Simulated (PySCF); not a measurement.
# BCl at other levels of theory

Starting from one script, swap the method and compare what comes out for BCl.

The runs use PySCF 2.14.0; method and basis as typed in the scripts.

## (1) Starting geometry

BCl: 2 atoms, charge 0, spin multiplicity 1.

Bond lengths: B1–Cl2 1.446 Å.

## (2) The base run

The input, input.py:

```python
from pyscf import gto, dft

mol = gto.M(
    atom='B 0 0 0; Cl 0 0 1.446',
    basis='3-21g',
    charge=0,
    spin=0,
    verbose=4,
)
mf = dft.UKS(mol, xc='mn15')
mf.kernel()
mf.stability(internal=True, external=True)
mf.dip_moment()
print('orbital energies (hartree):', [e[max(0, n-3):n+3].round(4) for e, n in zip(mf.mo_energy, mol.nelec)])
```

On the command line:

```sh
> OMP_NUM_THREADS=1 python input.py
```

The log of the run:

```text
PySCF version 2.14.0

[INPUT] verbose = 4
[INPUT] num. atoms = 2
[INPUT] num. electrons = 22
[INPUT] charge = 0
[INPUT] spin (= nelec alpha-beta = 2S) = 0
[INPUT] symmetry False subgroup None
[INPUT] Mole.unit = angstrom
[INPUT] Symbol           X                Y                Z      unit          X                Y                Z       unit  Magmom
[INPUT]  1 B      0.000000000000   0.000000000000   0.000000000000 AA    0.000000000000   0.000000000000   0.000000000000 Bohr   0.0
[INPUT]  2 Cl     0.000000000000   0.000000000000   1.446000000000 AA    0.000000000000   0.000000000000   2.732543976121 Bohr   0.0

nuclear repulsion = 31.1065442103734
number of shells = 12
number of NR pGTOs = 42
number of NR cGTOs = 22
basis = 3-21g
ecp = {}

******** <class 'pyscf.dft.uks.UKS'> ********
method = UKS
initial guess = minao
damping factor = 0
level_shift factor = 0
DIIS = <class 'pyscf.scf.diis.CDIIS'>
diis_start_cycle = 1
diis_space = 8
diis_damp = 0
SCF conv_tol = 1e-09
SCF conv_tol_grad = None
SCF max_cycles = 50
direct_scf = True
direct_scf_tol = 1e-13
number electrons alpha = 11  beta = 11
XC library pyscf.dft.libxc version 7.0.0
    S. Lehtola, C. Steigemann, M. J.T. Oliveira, and M. A.L. Marques.,  SoftwareX 7, 1–5 (2018)
XC functionals = mn15
    H. S. Yu, X. He, S. L. Li, and D. G. Truhlar.,  Chem. Sci. 7, 5032-5051 (2016)
    H. S. Yu, X. He, S. L. Li, and D. G. Truhlar.,  Chem. Sci. 7, 5032-5051 (2016)
radial grids:
    Treutler-Ahlrichs [JCP 102, 346 (1995); DOI:10.1063/1.469408] (M4) radial grids

becke partition: Becke, JCP 88, 2547 (1988); DOI:10.1063/1.454033
pruning grids: <function nwchem_prune>
grids dens level: 3
symmetrized grids: False
atomic radii adjust function: <function treutler_atomic_radii_adjust>
small_rho_cutoff = 0
Set gradient conv threshold to 3.16228e-05
tot grids = 32928
init E= -482.303739763937
[... the frontier-level lines of each cycle are left out ...]
cycle= 1 E= -482.132553708067  delta_E= 0.171  |g|= 0.102  |ddm|= 1.28
cycle= 2 E= -482.136947682629  delta_E= -0.00439  |g|= 0.0809  |ddm|= 0.448
cycle= 3 E= -482.140576967172  delta_E= -0.00363  |g|= 0.0143  |ddm|= 0.143
cycle= 4 E= -482.140694945758  delta_E= -0.000118  |g|= 0.00123  |ddm|= 0.0192
cycle= 5 E= -482.14069608877  delta_E= -1.14e-06  |g|= 0.000333  |ddm|= 0.00317
cycle= 6 E= -482.140696175026  delta_E= -8.63e-08  |g|= 1.52e-05  |ddm|= 0.0011
cycle= 7 E= -482.140696175353  delta_E= -3.27e-10  |g|= 1.86e-06  |ddm|= 0.000123
Extra cycle  E= -482.140696175359  delta_E= -6.03e-12  |g|= 9.29e-07  |ddm|= 1.9e-05
converged SCF energy = -482.140696175359  <S^2> = 4.8352433e-12  2S+1 = 1
uhf_internal: lowest eigs of H = [0.16816419 0.16816724 0.51060216]
<class 'pyscf.dft.uks.UKS'> wavefunction is stable in the internal stability analysis
uhf_real2complex: lowest eigs of H = [0.10846534 0.10846563 0.10846584]
<class 'pyscf.dft.uks.UKS'> wavefunction is stable in the real -> complex stability analysis
uhf_external: lowest eigs of H = [0.01387227 0.01387236 0.10846594]
<class 'pyscf.dft.uks.UKS'> wavefunction is stable in the UHF/UKS -> GHF/GKS stability analysis
Dipole moment(X, Y, Z, Debye): -0.00000, -0.00000,  2.19784
orbital energies (hartree): [array([-0.4848, -0.4848, -0.2585,  0.0017,  0.0017,  0.2262]), array([-0.4848, -0.4848, -0.2585,  0.0017,  0.0017,  0.2262])]
```

Wall time 6.6 s (1 thread of Arm Neoverse V1, shared host); peak memory 0.24 GiB.

In short: E(SCF) = -482.140696 Eh, 7 cycles, μ = 2.20 D, internal stable; real -> complex stable; UHF/UKS -> GHF/GKS stable.

The bond length is a typed value, not an optimised one.

## (3) EOM-EE (UHF)

Edit 1 changes step after the SCF: stability → eomee; SCF type: UKS → UHF; functional: mn15 → none (Hartree–Fock); number of roots: none → 4.

The input, input.py:

```python
from pyscf import gto, scf, cc

mol = gto.M(
    atom='B 0 0 0; Cl 0 0 1.446',
    basis='3-21g',
    charge=0,
    spin=0,
    verbose=4,
)
mf = scf.UHF(mol)
mf.kernel()
mycc = cc.CCSD(mf)
mycc.kernel()
e = mycc.eeccsd(nroots=4)[0]
print('roots (eV) =', (e*27.211386).round(3))
mf.dip_moment()
print('orbital energies (hartree):', [e[max(0, n-3):n+3].round(4) for e, n in zip(mf.mo_energy, mol.nelec)])
```

On the command line:

```sh
> OMP_NUM_THREADS=1 python input.py
```

The log of the run:

```text
PySCF version 2.14.0

[INPUT] verbose = 4
[INPUT] num. atoms = 2
[INPUT] num. electrons = 22
[INPUT] charge = 0
[INPUT] spin (= nelec alpha-beta = 2S) = 0
[INPUT] symmetry False subgroup None
[INPUT] Mole.unit = angstrom
[INPUT] Symbol           X                Y                Z      unit          X                Y                Z       unit  Magmom
[INPUT]  1 B      0.000000000000   0.000000000000   0.000000000000 AA    0.000000000000   0.000000000000   0.000000000000 Bohr   0.0
[INPUT]  2 Cl     0.000000000000   0.000000000000   1.446000000000 AA    0.000000000000   0.000000000000   2.732543976121 Bohr   0.0

nuclear repulsion = 31.1065442103734
number of shells = 12
number of NR pGTOs = 42
number of NR cGTOs = 22
basis = 3-21g
ecp = {}

******** <class 'pyscf.scf.uhf.UHF'> ********
method = UHF
initial guess = minao
damping factor = 0
level_shift factor = 0
DIIS = <class 'pyscf.scf.diis.CDIIS'>
diis_start_cycle = 1
diis_space = 8
diis_damp = 0
SCF conv_tol = 1e-09
SCF conv_tol_grad = None
SCF max_cycles = 50
direct_scf = True
direct_scf_tol = 1e-13
number electrons alpha = 11  beta = 11
Set gradient conv threshold to 3.16228e-05
init E= -481.977059190293
[... the frontier-level lines of each cycle are left out ...]
cycle= 1 E= -481.685831277942  delta_E= 0.291  |g|= 0.141  |ddm|= 1.34
cycle= 2 E= -481.701077871386  delta_E= -0.0152  |g|= 0.0373  |ddm|= 0.282
cycle= 3 E= -481.702171645736  delta_E= -0.00109  |g|= 0.0129  |ddm|= 0.0847
cycle= 4 E= -481.702310576747  delta_E= -0.000139  |g|= 0.00254  |ddm|= 0.0297
cycle= 5 E= -481.702318046436  delta_E= -7.47e-06  |g|= 0.000486  |ddm|= 0.00871
cycle= 6 E= -481.702318401188  delta_E= -3.55e-07  |g|= 0.000117  |ddm|= 0.00289
cycle= 7 E= -481.702318423846  delta_E= -2.27e-08  |g|= 3.07e-05  |ddm|= 0.000805
cycle= 8 E= -481.702318426229  delta_E= -2.38e-09  |g|= 9.89e-06  |ddm|= 0.000253
cycle= 9 E= -481.702318426505  delta_E= -2.76e-10  |g|= 1.98e-06  |ddm|= 9.01e-05
Extra cycle  E= -481.702318426511  delta_E= -5.57e-12  |g|= 9.96e-07  |ddm|= 4.27e-06
converged SCF energy = -481.702318426511  <S^2> = 1.3869794e-11  2S+1 = 1

******** <class 'pyscf.cc.uccsd.UCCSD'> ********
CC2 = 0
CCSD nocc = (np.int64(11), np.int64(11)), nmo = (22, 22)
max_cycle = 50
direct = 0
conv_tol = 1e-07
conv_tol_normt = 1e-06
diis_space = 6
diis_start_cycle = 0
diis_start_energy_diff = 1e+09
Init t2, MP2 energy = -0.0923928970297012
Init E_corr(UCCSD) = -0.0923928970308013
cycle = 1  E_corr(UCCSD) = -0.101645024933993  dE = -0.0092521279  norm(t1,t2) = 0.0748901
cycle = 2  E_corr(UCCSD) = -0.107111324841163  dE = -0.00546629991  norm(t1,t2) = 0.0297678
cycle = 3  E_corr(UCCSD) = -0.109756437109111  dE = -0.00264511227  norm(t1,t2) = 0.0157815
cycle = 4  E_corr(UCCSD) = -0.110491655853857  dE = -0.000735218745  norm(t1,t2) = 0.00443841
cycle = 5  E_corr(UCCSD) = -0.110417832952329  dE = 7.38229015e-05  norm(t1,t2) = 0.00133083
cycle = 6  E_corr(UCCSD) = -0.110440298335728  dE = -2.24653834e-05  norm(t1,t2) = 0.000215235
cycle = 7  E_corr(UCCSD) = -0.110436106349174  dE = 4.19198655e-06  norm(t1,t2) = 3.67946e-05
cycle = 8  E_corr(UCCSD) = -0.110436900808581  dE = -7.94459408e-07  norm(t1,t2) = 9.0867e-06
cycle = 9  E_corr(UCCSD) = -0.110436919899989  dE = -1.9091408e-08  norm(t1,t2) = 2.63586e-06
cycle = 10  E_corr(UCCSD) = -0.110436939254838  dE = -1.93548489e-08  norm(t1,t2) = 6.66307e-07
UCCSD converged
E(UCCSD) = -481.8127553657656  E_corr = -0.1104369392548384

******** <class 'pyscf.cc.eom_uccsd.EOMEESpinFlip'> ********
max_space = 20
max_cycle = 50
conv_tol = 1e-07
partition = None
EOM-CCSD root 0 E = 0.0900964798431572  qpwt = 0.977864  conv = True
EOM-CCSD root 1 E = 0.09009648180212887  qpwt = 0.977864  conv = True
EOM-CCSD root 2 E = 0.09009649198334915  qpwt = 0.977864  conv = True
EOM-CCSD root 3 E = 0.09009649254833613  qpwt = 0.977864  conv = True
roots (eV) = [2.452 2.452 2.452 2.452]
Dipole moment(X, Y, Z, Debye): -0.00000, -0.00000,  2.04635
orbital energies (hartree): [array([-0.5793, -0.5793, -0.3522,  0.1121,  0.1121,  0.3201]), array([-0.5793, -0.5793, -0.3522,  0.1121,  0.1121,  0.3201])]
```

Wall time 2.2 s (1 thread of Arm Neoverse V1, shared host).

Result: E(SCF) = -481.702318 Eh, 9 cycles, E(CCSD) − E(SCF) = -0.11044 Eh, μ = 2.05 D, excitation roots 2.452, 2.452, 2.452, 2.452 eV.

Spin-unrestricted EOM-EE roots include spin flips and other components of the reference, which can be negative or near zero.

## (4) Camb3lyp

Edit 2 changes functional: mn15 → camb3lyp.

Changes to input.py since step 2:

```diff
@@ -9,3 +9,3 @@
 )
-mf = dft.UKS(mol, xc='mn15')
+mf = dft.UKS(mol, xc='camb3lyp')
 mf.kernel()
```

On the command line:

```sh
> OMP_NUM_THREADS=1 python input.py
```

The log of the run:

```text
PySCF version 2.14.0

[INPUT] verbose = 4
[INPUT] num. atoms = 2
[INPUT] num. electrons = 22
[INPUT] charge = 0
[INPUT] spin (= nelec alpha-beta = 2S) = 0
[INPUT] symmetry False subgroup None
[INPUT] Mole.unit = angstrom
[INPUT] Symbol           X                Y                Z      unit          X                Y                Z       unit  Magmom
[INPUT]  1 B      0.000000000000   0.000000000000   0.000000000000 AA    0.000000000000   0.000000000000   0.000000000000 Bohr   0.0
[INPUT]  2 Cl     0.000000000000   0.000000000000   1.446000000000 AA    0.000000000000   0.000000000000   2.732543976121 Bohr   0.0

nuclear repulsion = 31.1065442103734
number of shells = 12
number of NR pGTOs = 42
number of NR cGTOs = 22
basis = 3-21g
ecp = {}

******** <class 'pyscf.dft.uks.UKS'> ********
method = UKS
initial guess = minao
damping factor = 0
level_shift factor = 0
DIIS = <class 'pyscf.scf.diis.CDIIS'>
diis_start_cycle = 1
diis_space = 8
diis_damp = 0
SCF conv_tol = 1e-09
SCF conv_tol_grad = None
SCF max_cycles = 50
direct_scf = True
direct_scf_tol = 1e-13
number electrons alpha = 11  beta = 11
XC library pyscf.dft.libxc version 7.0.0
    S. Lehtola, C. Steigemann, M. J.T. Oliveira, and M. A.L. Marques.,  SoftwareX 7, 1–5 (2018)
XC functionals = camb3lyp
    T. Yanai, D. P. Tew, and N. C. Handy.,  Chem. Phys. Lett. 393, 51 (2004)
radial grids:
    Treutler-Ahlrichs [JCP 102, 346 (1995); DOI:10.1063/1.469408] (M4) radial grids

becke partition: Becke, JCP 88, 2547 (1988); DOI:10.1063/1.454033
pruning grids: <function nwchem_prune>
grids dens level: 3
symmetrized grids: False
atomic radii adjust function: <function treutler_atomic_radii_adjust>
small_rho_cutoff = 0
Set gradient conv threshold to 3.16228e-05
tot grids = 32928
init E= -482.709571417964
[... the frontier-level lines of each cycle are left out ...]
cycle= 1 E= -482.528518870446  delta_E= 0.181  |g|= 0.0962  |ddm|= 1.27
cycle= 2 E= -482.534393685515  delta_E= -0.00587  |g|= 0.0508  |ddm|= 0.359
cycle= 3 E= -482.535815834321  delta_E= -0.00142  |g|= 0.0164  |ddm|= 0.127
cycle= 4 E= -482.535966616042  delta_E= -0.000151  |g|= 0.00161  |ddm|= 0.0249
cycle= 5 E= -482.535968547757  delta_E= -1.93e-06  |g|= 0.000295  |ddm|= 0.00402
cycle= 6 E= -482.535968633223  delta_E= -8.55e-08  |g|= 3.4e-05  |ddm|= 0.00149
cycle= 7 E= -482.535968635474  delta_E= -2.25e-09  |g|= 7.87e-06  |ddm|= 0.000267
cycle= 8 E= -482.535968635658  delta_E= -1.84e-10  |g|= 1.45e-06  |ddm|= 9.1e-05
Extra cycle  E= -482.535968635661  delta_E= -3.87e-12  |g|= 7.98e-07  |ddm|= 6.34e-06
converged SCF energy = -482.535968635661  <S^2> = 5.9952043e-12  2S+1 = 1
uhf_internal: lowest eigs of H = [0.08017649 0.08017912 0.5002969 ]
<class 'pyscf.dft.uks.UKS'> wavefunction is stable in the internal stability analysis
uhf_real2complex: lowest eigs of H = [0.12639841 0.12639844 0.12639886]
<class 'pyscf.dft.uks.UKS'> wavefunction is stable in the real -> complex stability analysis
uhf_external: lowest eigs of H = [0.01119287 0.01119291 0.1263986 ]
<class 'pyscf.dft.uks.UKS'> wavefunction is stable in the UHF/UKS -> GHF/GKS stability analysis
Dipole moment(X, Y, Z, Debye):  0.00000,  0.00000,  2.32785
orbital energies (hartree): [array([-0.5096, -0.5096, -0.2892,  0.0206,  0.0206,  0.2373]), array([-0.5096, -0.5096, -0.2892,  0.0206,  0.0206,  0.2373])]
```

It took 4.1 s on 1 thread of Arm Neoverse V1, shared host.

This run: E(SCF) = -482.535969 Eh, 8 cycles, μ = 2.33 D, internal stable; real -> complex stable; UHF/UKS -> GHF/GKS stable.

## (5) CCSD(T) (UHF)

Edit 3 changes step after the SCF: stability → ccsd(t); SCF type: UKS → UHF; functional: mn15 → none (Hartree–Fock); frozen orbitals: none → 6.

Changes to input.py since step 2:

```diff
@@ -1,2 +1,2 @@
-from pyscf import gto, dft
+from pyscf import gto, scf, cc
 
@@ -9,5 +9,7 @@
 )
-mf = dft.UKS(mol, xc='mn15')
+mf = scf.UHF(mol)
 mf.kernel()
-mf.stability(internal=True, external=True)
+mycc = cc.CCSD(mf, frozen=6)
+mycc.kernel()
+mycc.ccsd_t()
 mf.dip_moment()
```

On the command line:

```sh
> OMP_NUM_THREADS=1 python input.py
```

The log of the run:

```text
PySCF version 2.14.0

[INPUT] verbose = 4
[INPUT] num. atoms = 2
[INPUT] num. electrons = 22
[INPUT] charge = 0
[INPUT] spin (= nelec alpha-beta = 2S) = 0
[INPUT] symmetry False subgroup None
[INPUT] Mole.unit = angstrom
[INPUT] Symbol           X                Y                Z      unit          X                Y                Z       unit  Magmom
[INPUT]  1 B      0.000000000000   0.000000000000   0.000000000000 AA    0.000000000000   0.000000000000   0.000000000000 Bohr   0.0
[INPUT]  2 Cl     0.000000000000   0.000000000000   1.446000000000 AA    0.000000000000   0.000000000000   2.732543976121 Bohr   0.0

nuclear repulsion = 31.1065442103734
number of shells = 12
number of NR pGTOs = 42
number of NR cGTOs = 22
basis = 3-21g
ecp = {}

******** <class 'pyscf.scf.uhf.UHF'> ********
method = UHF
initial guess = minao
damping factor = 0
level_shift factor = 0
DIIS = <class 'pyscf.scf.diis.CDIIS'>
diis_start_cycle = 1
diis_space = 8
diis_damp = 0
SCF conv_tol = 1e-09
SCF conv_tol_grad = None
SCF max_cycles = 50
direct_scf = True
direct_scf_tol = 1e-13
number electrons alpha = 11  beta = 11
Set gradient conv threshold to 3.16228e-05
init E= -481.977059190293
[... the frontier-level lines of each cycle are left out ...]
cycle= 1 E= -481.685831277942  delta_E= 0.291  |g|= 0.141  |ddm|= 1.34
cycle= 2 E= -481.701077871386  delta_E= -0.0152  |g|= 0.0373  |ddm|= 0.282
cycle= 3 E= -481.702171645736  delta_E= -0.00109  |g|= 0.0129  |ddm|= 0.0847
cycle= 4 E= -481.702310576747  delta_E= -0.000139  |g|= 0.00254  |ddm|= 0.0297
cycle= 5 E= -481.702318046436  delta_E= -7.47e-06  |g|= 0.000486  |ddm|= 0.00871
cycle= 6 E= -481.702318401188  delta_E= -3.55e-07  |g|= 0.000117  |ddm|= 0.00289
cycle= 7 E= -481.702318423846  delta_E= -2.27e-08  |g|= 3.07e-05  |ddm|= 0.000805
cycle= 8 E= -481.702318426229  delta_E= -2.38e-09  |g|= 9.89e-06  |ddm|= 0.000253
cycle= 9 E= -481.702318426505  delta_E= -2.76e-10  |g|= 1.98e-06  |ddm|= 9.01e-05
Extra cycle  E= -481.702318426511  delta_E= -5.57e-12  |g|= 9.96e-07  |ddm|= 4.27e-06
converged SCF energy = -481.702318426511  <S^2> = 1.3869794e-11  2S+1 = 1

******** <class 'pyscf.cc.uccsd.UCCSD'> ********
CC2 = 0
CCSD nocc = (np.int64(5), np.int64(5)), nmo = (16, 16)
frozen orbitals 6
max_cycle = 50
direct = 0
conv_tol = 1e-07
conv_tol_normt = 1e-06
diis_space = 6
diis_start_cycle = 0
diis_start_energy_diff = 1e+09
Init t2, MP2 energy = -0.086754963608741
Init E_corr(UCCSD) = -0.0867549636098403
cycle = 1  E_corr(UCCSD) = -0.0967071689497891  dE = -0.00995220534  norm(t1,t2) = 0.0746307
cycle = 2  E_corr(UCCSD) = -0.10208972529629  dE = -0.00538255635  norm(t1,t2) = 0.0299392
cycle = 3  E_corr(UCCSD) = -0.104888384413948  dE = -0.00279865912  norm(t1,t2) = 0.0158451
cycle = 4  E_corr(UCCSD) = -0.105544649393758  dE = -0.00065626498  norm(t1,t2) = 0.00424308
cycle = 5  E_corr(UCCSD) = -0.105468620236432  dE = 7.60291573e-05  norm(t1,t2) = 0.00133031
cycle = 6  E_corr(UCCSD) = -0.105491611060275  dE = -2.29908238e-05  norm(t1,t2) = 0.000216084
cycle = 7  E_corr(UCCSD) = -0.105486678167047  dE = 4.93289323e-06  norm(t1,t2) = 3.60849e-05
cycle = 8  E_corr(UCCSD) = -0.105487836093902  dE = -1.15792685e-06  norm(t1,t2) = 8.87839e-06
cycle = 9  E_corr(UCCSD) = -0.105487841327378  dE = -5.23347637e-09  norm(t1,t2) = 2.42879e-06
cycle = 10  E_corr(UCCSD) = -0.105487848300853  dE = -6.97347534e-09  norm(t1,t2) = 6.46875e-07
UCCSD converged
E(UCCSD) = -481.8078062748116  E_corr = -0.1054878483008535
UCCSD(T) correction = -0.00334591257326426
Dipole moment(X, Y, Z, Debye): -0.00000, -0.00000,  2.04635
orbital energies (hartree): [array([-0.5793, -0.5793, -0.3522,  0.1121,  0.1121,  0.3201]), array([-0.5793, -0.5793, -0.3522,  0.1121,  0.1121,  0.3201])]
```

Run time: 0.86 s. Hardware: 1 thread of Arm Neoverse V1, shared host.

This run: E(SCF) = -481.702318 Eh, 9 cycles, E(CCSD) − E(SCF) = -0.10549 Eh, (T) = -0.00335 Eh, μ = 2.05 D (of the SCF density).

(Part 1 of 2 ends here.)
